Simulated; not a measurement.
## Property card for AlRu

AlRu:
```cif
data_AlRu
_chemical_formula_sum 'Al1 Ru1'
_space_group_name_H-M_alt 'P 1'
_space_group_IT_number 1
_cell_length_a 2.97618
_cell_length_b 2.97618
_cell_length_c 2.97618
_cell_angle_alpha 90.000
_cell_angle_beta 90.000
_cell_angle_gamma 90.000
loop_
_space_group_symop_operation_xyz
  'x, y, z'
loop_
_atom_site_label
_atom_site_type_symbol
_atom_site_fract_x
_atom_site_fract_y
_atom_site_fract_z
_atom_site_occupancy
Al1 Al 0.00000 0.00000 0.00000 1
Ru1 Ru 0.50000 0.50000 0.50000 1
```

Space group Pm-3m (No. 221), CsCl type; conventional cell a = b = c = 2.9762 Å, α = β = γ = 90.00°.

Method: PBEsol (plane waves, PAW). Geometry: relaxed at this level of theory. Other levels are named where they apply.

Cell and energy:

- Volume per atom: 13.18 Å³
- Density: 8.07 g/cm³
- Formation energy from the elements (no fitted shifts): -60 kJ/mol of atoms

Electronic structure:

- Electronic character = metallic (no gap)
- Density of states at the Fermi level = 0.79 states/eV per atom (mean over ±0.08 eV)
- Gap with spin–orbit coupling = none (metallic)

Mechanics:

- Bulk modulus (Birch–Murnaghan fit): 219 GPa
- Pressure derivative B′: 4.4
- Elastic constants (relaxed ions, GPa): C11 = 340, C12 = 159, C44 = 136
- Mechanical stability: stable (all eigenvalues of C positive)
- Hill bulk and shear moduli: 219 and 116 GPa
- Young's modulus: 295 GPa
- Poisson's ratio: 0.28
- Debye temperature from the elastic constants: 531 K

Phonons:

- Highest zone-centre frequency: 321 cm^-1
- Zone-centre stability: no imaginary mode at Γ

Measured values beside these (the calculation is for a static lattice, so differences also hold thermal and zero-point effects unless the basis says static lattice):

| quantity | measured | PBEsol | basis and source |
|---|---|---|---|
| ΔH_f (eV/atom) | -0.64 | -0.63 | room temperature; 298 K; as given in Amanda Wang, Ryan Kingsbury, Matthew McDermott et al., Scientific Reports (2021), doi:10.1038/s41598-021-94550-5 |

The cell was relaxed with PBEsol under the symmetry of its start. No spin polarisation was allowed. As this level gives no gap, shear constants depend on the k-mesh and smearing (Fermi–Dirac, 0.1 eV here). As this level gives no gap, phonon frequencies hold no LO–TO term and depend on the k-mesh and smearing (Fermi–Dirac, 0.1 eV here). The references are the lowest solids computed at this level, not always the standard phases. Spin–orbit coupling is left out wherever it is not named.

Potentials: the earlier of the program's two PAW sets. The files were generated under PBE; for other functionals the program regenerates the frozen cores, and for LDA and PBEsol the local potential too.
